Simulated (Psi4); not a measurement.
# PBE0/def2-SVP run of C5H6 (SMILES C#CC(=C)C)

Aim: the energy change on altering one bond length of C5H6 at PBE0/def2-SVP, from 2 runs. 

The results are computed with Psi4 1.11.

**The experiment to reproduce.**

From NIST CCCBDB, for the gas: dipole moment 0.51 D.

How close the calculation comes is told below.

**1. Starting point**

The species is C5H6 (11 atoms), meant as a singlet with charge 0. As SMILES, `C#CC(=C)C`. The shape is that of a PBE0-D4/def2-TZVP optimisation.

Bond lengths: C1–C2 1.203 Å, C2–C3 1.426 Å, C3–C4 1.335 Å, C3–C5 1.500 Å, C1–H6 1.064 Å, C4–H7 1.084 Å, C4–H8 1.082 Å, C5–H9 1.093 Å, C5–H10 1.093 Å, C5–H11 1.090 Å. Some angles: C1–C2–C3 177.6°, C2–C3–C4 120.8°, C2–C3–C5 116.1°, C4–C3–C5 123.1°, C2–C1–H6 179.2°, C3–C4–H7 120.7°, C3–C4–H8 121.4°, C3–C5–H9 110.6°, C3–C5–H10 110.6°, C3–C5–H11 110.8°.

**2. A single-point energy at PBE0/def2-SVP**

job.json

```json
{
 "schema_name": "qcschema_input",
 "schema_version": 1,
 "molecule": {
  "schema_name": "qcschema_molecule",
  "schema_version": 2,
  "symbols": ["C", "C", "C", "C", "C", "H", "H", "H", "H", "H", "H"],
  "geometry": [-2.54187061, 3.33650045, 1.93432366, -1.48664754, 1.57981104, 0.95034327, -0.13795001, -0.44956585, -0.19936611, -1.35757925, -2.47459636, -1.07884464, 2.67679706, -0.15155604, -0.34563091, -3.50147354, 4.87681621, 2.80076309, -0.3305131, -4.01623493, -1.95246503, -3.39262531, -2.63390027, -0.9459969, 3.48200936, 0.07596699, 1.54296138, 3.17228325, 1.54012679, -1.42182994, 3.54153573, -1.79108242, -1.24551849],
  "molecular_charge": 0,
  "molecular_multiplicity": 1,
  "fix_symmetry": "c1"
 },
 "driver": "energy",
 "model": {
  "method": "pbe0",
  "basis": "def2-SVP"
 },
 "keywords": {
  "reference": "rks",
  "puream": true,
  "e_convergence": 1e-09,
  "d_convergence": 1e-08,
  "scf_type": "pk",
  "dft_radial_points": 99,
  "dft_spherical_points": 590
 }
}
```

Run with:

```
$ psi4 --qcschema job.json -n 1 --memory 1600MB
```

stdout (excerpt; [...] marks lines left out):

```text
[...]
  Running in c1 symmetry.
[...]
  Nuclear repulsion =  143.477209800662166
[...]
  Multiplicity = 1
[...]
  Nalpha       = 18
  Nbeta        = 18
[...]
    Number of basis functions: 100
[...]
   @RKS iter   1:  -193.35875298428658   -4.10586e-01   7.19887e-03 ADIIS/DIIS
[...]
   @RKS iter  12:  -193.66712493288921   -8.24230e-13   1.67078e-09 DIIS
[...]
    Orbital Energies [Eh]
    ---------------------
    Doubly Occupied:
       1A    -10.264556     2A    -10.237199     3A    -10.237164
       4A    -10.236386     5A    -10.232837     6A     -0.843404
       7A     -0.752414     8A     -0.710898     9A     -0.619678
      10A     -0.531661    11A     -0.496966    12A     -0.459257
      13A     -0.438492    14A     -0.400864    15A     -0.383578
      16A     -0.335274    17A     -0.291992    18A     -0.254797
[...]
  @RKS Final Energy:  -193.66712493288921
   => Energetics <=
    Nuclear Repulsion Energy =            143.4772098006621661
    One-Electron Energy =                -543.0899353700012853
    Two-Electron Energy =                 227.9695352954594227
    DFT Exchange-Correlation Energy =     -22.0239346590095444
    Empirical Dispersion Energy =           0.0000000000000000
    VV10 Nonlocal Energy =                  0.0000000000000000
    Total Energy =                       -193.6671249328892088
[...]
 Multipole Moments:
 ------------------------------------------------------------------------------------
     Multipole            Electronic (a.u.)      Nuclear  (a.u.)        Total (a.u.)
 ------------------------------------------------------------------------------------
 L = 1.  Multiply by 2.5417464519 to convert [e a0] to [Debye]
 Dipole X            :         -2.6964390            2.8788299            0.1823909
 Dipole Y            :          1.8169880           -1.8734358           -0.0564478
 Dipole Z            :          1.1852833           -1.2326114           -0.0473282
 Magnitude           :                                                    0.1967048
[...]
```

The result, in JSON:

```text
{
 "driver": "energy",
 "model": {
  "method": "pbe0",
  "basis": "def2-SVP"
 },
 "success": true,
 "return_result": -193.6671249328892,
 "properties": {
  "calcinfo_nbasis": 100,
  "calcinfo_nmo": 100,
  "calcinfo_nalpha": 18,
  "calcinfo_nbeta": 18,
  "calcinfo_natom": 11,
  "nuclear_repulsion_energy": 143.47720980066217,
  "return_energy": -193.6671249328892,
  "scf_one_electron_energy": -543.0899353700013,
  "scf_two_electron_energy": 227.96953529545942,
  "scf_xc_energy": -22.023934659009544,
  "scf_dipole_moment": [0.18239093985892962, -0.05644778273553053, -0.04732816106584958],
  "scf_total_energy": -193.6671249328892,
  "scf_iterations": 12
 }
}
```

It took 17 s on 1 thread of AMD EPYC 9R45 (Zen 5), shared host; peak memory 0.78 GiB.

**3. The distorted shape: energy and gradient at PBE0/def2-SVP**

job.in

```
memory 1600 MB

molecule molecule1 {
  0 1
  C     -1.701933     2.302525     1.327786
  C     -1.143533     1.372925     0.807086
  C     -0.073000    -0.237900    -0.105500
  C     -0.718400    -1.309500    -0.570900
  C      1.416500    -0.080200    -0.182900
  H     -2.209733     3.117625     1.786286
  H     -0.174900    -2.125300    -1.033200
  H     -1.795300    -1.393800    -0.500600
  H      1.842600     0.040200     0.816500
  H      1.678700     0.815000    -0.752400
  H      1.874100    -0.947800    -0.659100
  symmetry c1
  no_reorient
  no_com
}

set {
  puream true
  e_convergence 1e-09
  d_convergence 1e-08
  scf_type pk
  dft_radial_points 99
  dft_spherical_points 590
}

e_tot, wfn = gradient("pbe0/def2-SVP", return_wfn=True)
print_variables()
```

Run with:

```
$ psi4 -n 1 job.in job.out
```

job.out (excerpt; [...] marks lines left out):

```text
[...]
  Running in c1 symmetry.
[...]
  Nuclear repulsion =  130.721473144897374
[...]
  Multiplicity = 1
[...]
  Nalpha       = 18
  Nbeta        = 18
[...]
    Number of basis functions: 100
[...]
   @RKS iter   1:  -193.22047835944070   -7.73662e-01   7.65934e-03 ADIIS/DIIS
[...]
   @RKS iter  12:  -193.54942853186296   -5.76961e-12   2.78608e-09 DIIS
[...]
    Orbital Energies [Eh]
    ---------------------
    Doubly Occupied:
       1A    -10.325602     2A    -10.255467     3A    -10.254203
       4A    -10.249378     5A    -10.220210     6A     -0.827719
       7A     -0.740367     8A     -0.723323     9A     -0.562966
      10A     -0.530154    11A     -0.487958    12A     -0.461274
      13A     -0.446385    14A     -0.404260    15A     -0.353573
      16A     -0.302484    17A     -0.284158    18A     -0.278089
[...]
  @RKS Final Energy:  -193.54942853186296
   => Energetics <=
    Nuclear Repulsion Energy =            130.7214731448973737
    One-Electron Energy =                -517.4867958957022438
    Two-Electron Energy =                 215.0859833773841103
    DFT Exchange-Correlation Energy =     -21.8700891584421768
    Empirical Dispersion Energy =           0.0000000000000000
    VV10 Nonlocal Energy =                  0.0000000000000000
    Total Energy =                       -193.5494285318629579
[...]
  -Total Gradient:
     Atom            X                  Y                   Z
    ------   -----------------  -----------------  -----------------
       1        0.006658247585    -0.010224925895    -0.005782631214
       2       -0.059628428701     0.090801415855     0.051376618579
       3        0.020735100698    -0.030636909476    -0.017406977483
       4        0.014586689393    -0.028598207239    -0.015738418491
       5        0.016869111863    -0.020870518291    -0.012242821589
       6        0.004120112657    -0.006802723282    -0.003811950039
       7       -0.006453632922     0.003198802106     0.002258993226
       8        0.007009018006     0.001845211445     0.000181487291
       9       -0.003144976065    -0.000545013585    -0.004714456184
      10       -0.002391551181    -0.004415369061     0.002955320410
      11        0.001640349335     0.006248405769     0.002924911909
[...]
```

It took 20 s on 1 thread of AMD EPYC 9R45 (Zen 5), shared host; peak memory 0.77 GiB.

**4. What came out**

Level: PBE0/def2-SVP.

| quantity | value |
| --- | --- |
| first shape: total energy | -193.66712 Eh |
| first shape: dipole moment | 0.50 D |
| first shape: HOMO energy | -6.93 eV |
| first shape: LUMO energy | -0.57 eV |
| first shape: HOMO–LUMO gap | 6.37 eV |
| distorted shape: total energy | -193.54943 Eh |
| distorted shape: dipole moment | 2.12 D |
| distorted shape: HOMO energy | -7.57 eV |
| distorted shape: LUMO energy | -1.32 eV |
| distorted shape: HOMO–LUMO gap | 6.24 eV |
| distorted shape: largest force on an atom | 6.179 eV/Å |
| energy change with the C2–C3 bond stretched from 1.426 to 2.139 Å | 3.203 eV |

**Reading.** With the C2–C3 bond stretched from 1.426 to 2.139 Å the energy rises by 3.20 eV (74 kcal/mol). The first shape isn't relaxed at this level, so the change isn't measured from a minimum. The measured dipole moment is 0.51 D (NIST CCCBDB); the computed value is 0.01 D (2.0 %) too low.
